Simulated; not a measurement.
**CHN (singlet): one geometry, many settings at distance N1–H3 = 1.886 Å**

What do other methods and options give for CHN (singlet) at this geometry, and how long do they take?

Method: the settings change from run to run; program: unnamed code, Gaussian basis.

22 further runs of the same task are left out: 1 for a mislabelled method, 12 that didn't finish, 9 set aside as unsound or not needed.

## (1) The system

The geometry derives from a PBE0/def2-TZVP stationary point (not a proven minimum). One bond is set to the value named and the two fragments are kept rigid.

3 atoms, charge 0, spin multiplicity 1.

Atoms are counted from 1 here; the program's logs count them from 0.

Bond lengths: N1–C2 1.163 Å.

## (2) MP2 on RHF/cc-pVDZ

File in.yaml:

```yaml
crystal:
  periodic: [false, false, false]
  atoms:
    - {symbol: N, position_ang: [0.000000, 0.000000, -0.240844]}
    - {symbol: C, position_ang: [0.000000, 0.000000, -1.404312]}
    - {symbol: H, position_ang: [0.000000, 0.000000, 1.645156]}
basis:
  gaussian: {orbitals: cc-pVDZ}
magnetization: {spin_polarized: false}
correlation: {method: mp2, electrons: outside_noble_gas}
scf: {lower_state_search: off}
```

Started as:

```
$ dft run in.yaml --threads 1 --pin off --events-out ev --progress --plain --max-ram 2393MiB
```

The log of the run:

```text
Functional definition: HF
  name "HF"
  cite "Fock, Z. Phys. 61, 126 (1930) doi:10.1007/BF01340294"
  parent pbe
  exchange = exact_x
  correlation = 0
these checks for a lower state are left out or cut short: stability, starts, cluster_reference, orbital_swaps, neighbouring_geometries, increment
313 factors; integrals over basis functions are off by at most 1.1e-3 eV
mean field evaluation 1: about -2520.0556 eV, gradient 2.1e1 eV
mean field evaluation 2: about -2520.0593 eV, gradient 2.1e1 eV
mean field evaluation 4: about -2521.4903 eV, gradient 2.8e0 eV
mean field evaluation 8: about -2521.5306 eV, gradient 9.6e-2 eV
mean field -2521.53066309 eV, -92.6645427137 hartree, gradient 1.3e-6 eV, S^2 0.000000; 0 other end points of the search recorded, 0 dependent functions left out
2 core orbitals not correlated: weight in the atoms' cores, before any rotation towards them, 1.000 or more for the frozen orbitals, at most 0.000 for the correlated occupied ones
reference -2521.53066309 eV, -92.6645427137 hartree; 5, 5 occupied and 26, 26 virtual orbitals, 313 factors
second order -8.31442323 eV of doubles, -0.00000000 eV of singles
Total energy: -2529.84508632 eV, -92.9700921317 hartree
Checks for a lower state left out: stability, starts, cluster_reference, orbital_swaps, neighbouring_geometries, increment
```

Run time: 0.12 s. Hardware: 1 thread of Arm Neoverse V1, shared host.

## (3) MRCISD+Q(relaxed)(4,4)/6-31G

Edit in.yaml of step 2 so:

```diff
@@ -7,5 +7,4 @@
 basis:
-  gaussian: {orbitals: cc-pVDZ}
-magnetization: {spin_polarized: false}
-correlation: {method: mp2, electrons: outside_noble_gas}
+  gaussian: {orbitals: 6-31G, fitting: {mean_field: def2-universal-jkfit}}
+correlation: {method: fic_mrcisd_q_relaxed, electrons: all, active_space: {window: {electrons: 4, orbitals: 4}}}
 scf: {lower_state_search: off}
```

Launched as before.

The log of the run, shortened:

```text
Functional definition: HF
  name "HF"
  cite "Fock, Z. Phys. 61, 126 (1930) doi:10.1007/BF01340294"
  parent pbe
[...]
170 factors; integrals over basis functions are off by at most 1.4e-1 eV
[...]
mean field -2520.04562341 eV, -92.6099685119 hartree, gradient 2.6e-6 eV, S^2 0.000000; 0 other end points of the search recorded, 0 dependent functions left out
reference -2520.04562341 eV, -92.6099685119 hartree; 7, 7 occupied and 13, 13 virtual orbitals, 170 factors
state -2522.28036324 eV, -92.6920936862 hartree
contracted CI cycle   1: correlation 0.00000000 eV, 0.0000000000 hartree, residual 1.79e1 eV
contracted CI cycle   2: correlation -3.98996234 eV, -0.1466284116 hartree, residual 4.33e0 eV
contracted CI cycle   3: correlation -4.32619621 eV, -0.1589847782 hartree, residual 2.11e0 eV
contracted CI cycle   4: correlation -4.41251279 eV, -0.1621568542 hartree, residual 1.30e0 eV
[...]
contracted CI cycle   7: correlation -4.48677806 eV, -0.1648860525 hartree, residual 2.86e-1 eV
contracted CI cycle   8: correlation -4.48837469 eV, -0.1649447276 hartree, residual 1.40e-1 eV
contracted CI cycle   9: correlation -4.48870743 eV, -0.1649569554 hartree, residual 6.42e-2 eV
contracted CI cycle  10: correlation -4.48877166 eV, -0.1649593158 hartree, residual 2.63e-2 eV
contracted CI cycle  11: correlation -4.48878249 eV, -0.1649597139 hartree, residual 1.06e-2 eV
contracted CI cycle  12: correlation -4.48878406 eV, -0.1649597715 hartree, residual 4.79e-3 eV
contracted CI cycle  13: correlation -4.48878442 eV, -0.1649597847 hartree, residual 1.95e-3 eV
contracted CI cycle  14: correlation -4.48878448 eV, -0.1649597870 hartree, residual 7.43e-4 eV
state -2522.28036324 eV, -92.6920936862 hartree; corrected -2527.37437302 eV, -92.8792950925 hartree
Total energy: -2527.37437302 eV, -92.8792950925 hartree
Checks for a lower state left out: stability, starts, cluster_reference, orbital_swaps, neighbouring_geometries, increment
```

Run time: 0.66 s. Hardware: 1 thread of Arm Neoverse V1, shared host.

From the report: 20 determinants; active occupations 1.94, 1.83, 0.17, 0.06.

## (4) CCSD(T) on RHF/6-31G*

File in.yaml:

```yaml
crystal:
  periodic: [false, false, false]
  atoms:
    - {symbol: N, position_ang: [0.000000, 0.000000, -0.240844]}
    - {symbol: C, position_ang: [0.000000, 0.000000, -1.404312]}
    - {symbol: H, position_ang: [0.000000, 0.000000, 1.645156]}
basis:
  gaussian: {orbitals: "6-31G*"}
magnetization: {spin_polarized: false}
correlation: {method: ccsd_t, electrons: outside_noble_gas, diis_vectors: 1}
accuracy: high
```

Launched as before.

The log of the run, shortened:

```text
Functional definition: HF
  name "HF"
  cite "Fock, Z. Phys. 61, 126 (1930) doi:10.1007/BF01340294"
  parent pbe
[...]
602 factors; integrals over basis functions are off by at most 3.5e-9 eV
[...]
mean field -2521.22779137 eV, -92.6534123832 hartree, gradient 9.8e-9 eV, S^2 0.000000; 0 other end points of the search recorded, 0 dependent functions left out; unrestricted orbitals would lower it
2 core orbitals not correlated: weight in the atoms' cores, before any rotation towards them, 1.000 or more for the frozen orbitals, at most 0.000 for the correlated occupied ones
reference -2521.22779137 eV, -92.6534123832 hartree; 5, 5 occupied and 25, 25 virtual orbitals, 602 factors
second order -8.34276008 eV of doubles, -0.00000000 eV of singles
cycle   1  -8.12464576 eV  change    2.2e-1 eV  update   1.4e-1
[...]
cycle  44  -8.89549937 eV  change  -7.3e-10 eV  update   1.2e-9
perturbative correction -0.62678348 eV, -0.0230338682 hartree
Total energy: -2530.75007422 eV, -93.0033498236 hartree
```

Run time: 0.57 s. Hardware: 1 thread of Arm Neoverse V1, shared host.

From the report: correlation -9.5223 eV; T1 0.064; largest double amplitude 0.17.

## (5) NEVPT4(SD)(2,9)/6-31G

File in.yaml:

```yaml
crystal:
  periodic: [false, false, false]
  atoms:
    - {symbol: N, position_ang: [0.000000, 0.000000, -0.240844]}
    - {symbol: C, position_ang: [0.000000, 0.000000, -1.404312]}
    - {symbol: H, position_ang: [0.000000, 0.000000, 1.645156]}
basis:
  gaussian: {orbitals: 6-31G, point_charges: [{charge: 1.00, position_ang: [3.411, -0.474, -0.278]}]}
correlation: {method: fic_nevpt4_sd, electrons: outside_noble_gas, active_space: {window: {electrons: 2, orbitals: 9}}}
accuracy: high
```

The command is unchanged.

The log of the run:

```text
Functional definition: HF
  name "HF"
  cite "Fock, Z. Phys. 61, 126 (1930) doi:10.1007/BF01340294"
  parent pbe
  exchange = exact_x
  correlation = 0
469 factors; integrals over basis functions are off by at most 2.5e-9 eV
mean field evaluation 1: about -2518.9330 eV, gradient 2.1e1 eV
mean field evaluation 2: about -2518.9431 eV, gradient 2.1e1 eV
mean field evaluation 4: about -2520.2503 eV, gradient 2.9e0 eV
mean field evaluation 8: about -2520.2893 eV, gradient 1.3e-2 eV
mean field -2520.28895805 eV, -92.6189108951 hartree, gradient 2.5e-8 eV, S^2 0.000000; 0 other end points of the search recorded, 0 dependent functions left out; unrestricted orbitals would lower it
reference -2520.28895805 eV, -92.6189108951 hartree; 7, 7 occupied and 13, 13 virtual orbitals, 469 factors
state -2521.63058101 eV, -92.6682146295 hartree
state -2521.63058101 eV, -92.6682146295 hartree; corrected -2526.90467110 eV, -92.8620338654 hartree
WARN: 3 active orbitals are nearly empty or full. The corrections depend on them more than the energy does, and are more stable in an active space without them
Total energy: -2526.90467110 eV, -92.8620338654 hartree
```

It took 2.8 s on 1 thread of Arm Neoverse V1, shared host; peak memory 0.4 GiB.

From the report: 81 determinants; active occupations 1.83, 0.16, 0.00, 0.00, 0.00, 0.00, 0.00, 0.00, 0.00. The report marks this result as in doubt.

## (6) CISDT/6-31G

File in.yaml:

```yaml
crystal:
  periodic: [false, false, false]
  atoms:
    - {symbol: N, position_ang: [0.000000, 0.000000, -0.240844]}
    - {symbol: C, position_ang: [0.000000, 0.000000, -1.404312]}
    - {symbol: H, position_ang: [0.000000, 0.000000, 1.645156]}
basis:
  gaussian: {orbitals: 6-31G}
correlation: {active_space: {ras: {orbitals: [5, 0, 13], electrons: 10, max_holes: 3, max_particles: 3}, fixed_orbitals: true}}
```

The command is unchanged.

The log of the run:

```text
Functional definition: HF
  name "HF"
  cite "Fock, Z. Phys. 61, 126 (1930) doi:10.1007/BF01340294"
  parent pbe
  exchange = exact_x
  correlation = 0
291 factors; integrals over basis functions are off by at most 1.9e-4 eV
mean field evaluation 1: about -2518.7507 eV, gradient 2.0e1 eV
mean field evaluation 2: about -2518.7607 eV, gradient 2.0e1 eV
mean field evaluation 4: about -2520.0055 eV, gradient 2.9e0 eV
mean field evaluation 8: about -2520.0464 eV, gradient 1.1e-2 eV
mean field -2520.04601069 eV, -92.6099827444 hartree, gradient 1.3e-6 eV, S^2 0.000000; 0 other end points of the search recorded, 0 dependent functions left out
reference -2520.04601069 eV, -92.6099827444 hartree; 7, 7 occupied and 13, 13 virtual orbitals, 291 factors
state -2526.50329647 eV, -92.8472836197 hartree
Total energy: -2526.50329647 eV, -92.8472836197 hartree
```

Wall time 0.9 s (1 thread of Arm Neoverse V1, shared host).

From the report: 29,284 determinants.

## (7) MP2 on RHF/cc-pVDZ

File in.yaml:

```yaml
crystal:
  periodic: [false, false, false]
  atoms:
    - {symbol: N, position_ang: [0.000000, 0.000000, -0.240844]}
    - {symbol: C, position_ang: [0.000000, 0.000000, -1.404312]}
    - {symbol: H, position_ang: [0.000000, 0.000000, 1.645156]}
basis:
  gaussian: {orbitals: cc-pVDZ}
magnetization: {spin_polarized: false}
correlation: {method: mp2, electrons: outside_noble_gas}
```

The command is unchanged.

The log of the run:

```text
Functional definition: HF
  name "HF"
  cite "Fock, Z. Phys. 61, 126 (1930) doi:10.1007/BF01340294"
  parent pbe
  exchange = exact_x
  correlation = 0
313 factors; integrals over basis functions are off by at most 1.1e-3 eV
mean field evaluation 1: about -2520.0556 eV, gradient 2.1e1 eV
mean field evaluation 2: about -2520.0593 eV, gradient 2.1e1 eV
mean field evaluation 4: about -2521.4903 eV, gradient 2.8e0 eV
mean field evaluation 8: about -2521.5306 eV, gradient 9.6e-2 eV
mean field -2521.53066309 eV, -92.6645427137 hartree, gradient 1.3e-6 eV, S^2 0.000000; 0 other end points of the search recorded, 0 dependent functions left out; unrestricted orbitals would lower it
mean field evaluation 16: about -2522.0622 eV, gradient 3.1e0 eV
2 core orbitals not correlated: weight in the atoms' cores, before any rotation towards them, 1.000 or more for the frozen orbitals, at most 0.000 for the correlated occupied ones
reference -2521.53066309 eV, -92.6645427137 hartree; 5, 5 occupied and 26, 26 virtual orbitals, 313 factors
second order -8.31442323 eV of doubles, -0.00000000 eV of singles
Total energy: -2529.84508632 eV, -92.9700921317 hartree
```

It took 0.12 s on 1 thread of Arm Neoverse V1, shared host.

## (8) BCCD on RHF/def2-TZVP

Edit in.yaml of step 7 so:

```diff
@@ -7,4 +7,5 @@
 basis:
-  gaussian: {orbitals: cc-pVDZ}
+  gaussian: {orbitals: def2-TZVP}
 magnetization: {spin_polarized: false}
-correlation: {method: mp2, electrons: outside_noble_gas}
+correlation: {method: bccd, electrons: valence}
+scf: {lower_state_search: off}
```

Same command.

The log of the run, shortened:

```text
Functional definition: HF
  name "HF"
  cite "Fock, Z. Phys. 61, 126 (1930) doi:10.1007/BF01340294"
  parent pbe
[...]
441 factors; integrals over basis functions are off by at most 1.5e-3 eV
[...]
mean field -2522.31535864 eV, -92.6933797432 hartree, gradient 3.0e-6 eV, S^2 0.000000; 0 other end points of the search recorded, 0 dependent functions left out
2 core orbitals not correlated: weight in the atoms' cores, before any rotation towards them, 1.000 or more for the frozen orbitals, at most 0.000 for the correlated occupied ones
reference -2522.31535864 eV, -92.6933797432 hartree; 5, 5 occupied and 61, 61 virtual orbitals, 441 factors
second order -9.89499865 eV of doubles, -0.00000000 eV of singles
cycle   1  -9.49323981 eV  change    4.0e-1 eV  update   1.4e-1
[...]
cycle  14  -10.14643385 eV  change    1.1e-5 eV  update   3.1e-6
Total energy: -2532.46179249 eV, -93.0662543097 hartree
Checks for a lower state left out: stability, starts, cluster_reference, orbital_swaps, neighbouring_geometries, increment
```

Wall time 0.9 s (1 thread of Arm Neoverse V1, shared host).

From the report: correlation -10.1464 eV; largest double amplitude 0.15.

## (9) CCSDT on UHF/STO-3G

File in.yaml:

```yaml
crystal:
  periodic: [false, false, false]
  atoms:
    - {symbol: N, position_ang: [0.000000, 0.000000, -0.240844]}
    - {symbol: C, position_ang: [0.000000, 0.000000, -1.404312]}
    - {symbol: H, position_ang: [0.000000, 0.000000, 1.645156]}
basis:
  gaussian: {orbitals: STO-3G}
magnetization: {spin_polarized: true, initial_magnetization: 0}
correlation: {method: ccsdt, electrons: outside_noble_gas}
```

Same command.

The log of the run, shortened:

```text
Functional definition: HF
  name "HF"
  cite "Fock, Z. Phys. 61, 126 (1930) doi:10.1007/BF01340294"
  parent pbe
[...]
167 factors; integrals over basis functions are off by at most 2.9e-8 eV
[...]
mean field -2489.16733126 eV, -91.4752122056 hartree, gradient 7.0e-7 eV, S^2 1.461772; 12 other end points of the search recorded, 0 dependent functions left out
determinant -2489.16733126 eV, -91.4752122056 hartree, with singles and doubles -2493.38326972 eV, -91.6301450864 hartree
determinant -2488.70637075 eV, -91.4582722192 hartree, with singles and doubles -2493.38781002 eV, -91.6303119393 hartree
determinant -2488.66369392 eV, -91.4567038746 hartree, with singles and doubles -2493.39242999 eV, -91.6304817199 hartree
determinant -2487.24457231 eV, -91.4045521175 hartree, with singles and doubles -2490.12974374 eV, -91.5105802118 hartree
[...]
determinant -2488.70637075 eV, -91.4582722192 hartree, with singles and doubles -2493.45258572 eV, -91.6326924022 hartree
determinant -2488.66369392 eV, -91.4567038746 hartree, with singles and doubles -2493.45566421 eV, -91.6328055347 hartree
determinant -2487.15446349 eV, -91.4012406793 hartree, with singles and doubles -2493.33783364 eV, -91.6284753411 hartree
[...]
2 core orbitals not correlated: weight in the atoms' cores, before any rotation towards them, 1.000 or more for the frozen orbitals, at most 0.000 for the correlated occupied ones
reference -2488.66369389 eV, -91.4567038735 hartree; 5, 5 occupied and 4, 4 virtual orbitals, 167 factors
second order -4.59177706 eV of doubles, -0.00000000 eV of singles
cycle   1  -4.17954001 eV  change    4.1e-1 eV  update   1.1e-1
[...]
cycle  30  -5.19446620 eV  change    5.6e-7 eV  update   1.1e-7
WARN: the results are in doubt because among natural orbitals full CI differs from the method by -0.093 eV
Total energy: -2493.85816009 eV, -91.6475969854 hartree
In doubt: among natural orbitals full CI differs from the method by -0.093 eV
```

Wall time 1.4 s (1 thread of Arm Neoverse V1, shared host).

From the report: ⟨S²⟩ of the determinant 0.848 (pure singlet: 0.00); correlation -5.1945 eV; T1 0.082; largest double amplitude 0.49. The determinant is far from a pure spin state, so its energy mixes those of several spin states (harmless only where they are near-degenerate, as at dissociation). Mind the lines of doubt at the end of the log.

## (10) MRCISD+Q(relaxed)(8,6)/6-31G

File in.yaml:

```yaml
crystal:
  periodic: [false, false, false]
  atoms:
    - {symbol: N, position_ang: [0.000000, 0.000000, -0.240844]}
    - {symbol: C, position_ang: [0.000000, 0.000000, -1.404312]}
    - {symbol: H, position_ang: [0.000000, 0.000000, 1.645156]}
basis:
  gaussian: {orbitals: 6-31G}
correlation: {method: fic_mrcisd_q_relaxed, electrons: all, active_space: {window: {electrons: 8, orbitals: 6}, states: [{multiplicity: 1, weights: [0.5, 1, 1]}, {multiplicity: 3, weights: [1]}]}}
accuracy: high
scf: {lower_state_search: full}
```

Same command.

The log of the run, shortened:

```text
Functional definition: HF
  name "HF"
  cite "Fock, Z. Phys. 61, 126 (1930) doi:10.1007/BF01340294"
  parent pbe
[...]
469 factors; integrals over basis functions are off by at most 2.5e-9 eV
[...]
mean field -2520.04621357 eV, -92.6099902002 hartree, gradient 2.2e-8 eV, S^2 0.000000; 0 other end points of the search recorded, 0 dependent functions left out; unrestricted orbitals would lower it
reference -2520.04621357 eV, -92.6099902002 hartree; 7, 7 occupied and 13, 13 virtual orbitals, 469 factors
state -2522.54114640 eV, -92.7016772904 hartree
state -2520.45865574 eV, -92.6251471703 hartree
state -2519.99722989 eV, -92.6081900829 hartree
contracted CI cycle   1: correlation 0.00000000 eV, 0.0000000000 hartree, residual 1.84e1 eV
contracted CI cycle   2: correlation -4.05139727 eV, -0.1488861034 hartree, residual 4.52e0 eV
[...]
contracted CI cycle  11: correlation -4.49524851 eV, -0.1651973358 hartree, residual 2.10e-3 eV
contracted CI cycle  12: correlation -4.49524859 eV, -0.1651973385 hartree, residual 1.08e-3 eV
contracted CI cycle  13: correlation -4.49524860 eV, -0.1651973391 hartree, residual 4.38e-4 eV
contracted CI cycle  14: correlation -4.49524861 eV, -0.1651973393 hartree, residual 1.36e-4 eV
contracted CI cycle  15: correlation -4.49524861 eV, -0.1651973393 hartree, residual 5.45e-5 eV
contracted CI cycle  16: correlation -4.49524861 eV, -0.1651973393 hartree, residual 2.13e-5 eV
contracted CI cycle  17: correlation -4.49524861 eV, -0.1651973393 hartree, residual 6.81e-6 eV
contracted CI cycle  18: correlation -4.49524861 eV, -0.1651973393 hartree, residual 2.47e-6 eV
contracted CI cycle  19: correlation -4.49524861 eV, -0.1651973393 hartree, residual 7.77e-7 eV
state -2521.48809370 eV, -92.6629783175 hartree; corrected -2526.41621533 eV, -92.8440834469 hartree
Total energy: -2525.35621791 eV, -92.8051292604 hartree
```

Wall time 2.7 s (1 thread of Arm Neoverse V1, shared host).

From the report: 65 determinants; active occupations (of the averaged states) 1.97, 1.71, 1.66, 1.63, 0.95, 0.08.

## (11) The runs in one table

Where basis and cores are those of an earlier FCI/6-31G run (-2527.4110 eV), and the state is the same kind, the miss against it is given. † marks a result that the program doubts.

```tsv
level	correlated	functions	energy (eV)	from FCI (meV)	time
MP2 on RHF/cc-pVDZ	outside noble gas	33	-2529.8451		0.12 s
MRCISD+Q(relaxed)(4,4)/6-31G	all	20	-2527.3744		0.66 s
CCSD(T) on RHF/6-31G*	outside noble gas	32	-2530.7501		0.57 s
NEVPT4(SD)(2,9)/6-31G (beside a point charge) †	outside noble gas	20	-2526.9047		2.8 s
CISDT/6-31G	outside noble gas	20	-2526.5033	907.7	0.9 s
MP2 on RHF/cc-pVDZ	outside noble gas	33	-2529.8451		0.12 s
BCCD on RHF/def2-TZVP	valence	68	-2532.4618		0.9 s
CCSDT on UHF/STO-3G †	outside noble gas	11	-2493.8582		1.4 s
MRCISD+Q(relaxed)(8,6)/6-31G (mean of several states)	all	20	-2525.3562		2.7 s
```

## (12) Results

| quantity | value |
| --- | --- |
| runs | 9 |
| quickest | MP2 on RHF/cc-pVDZ, 0.12 s |
| slowest | NEVPT4(SD)(2,9)/6-31G (beside a point charge) †, 2.8 s |

In words: Total energies in different bases, with other cores or another treatment of relativity can't be set against each other. NEVPT4(SD)(2,9)/6-31G (beside a point charge) † took 24 times as long as MP2 on RHF/cc-pVDZ; the jobs differ in more than the method.
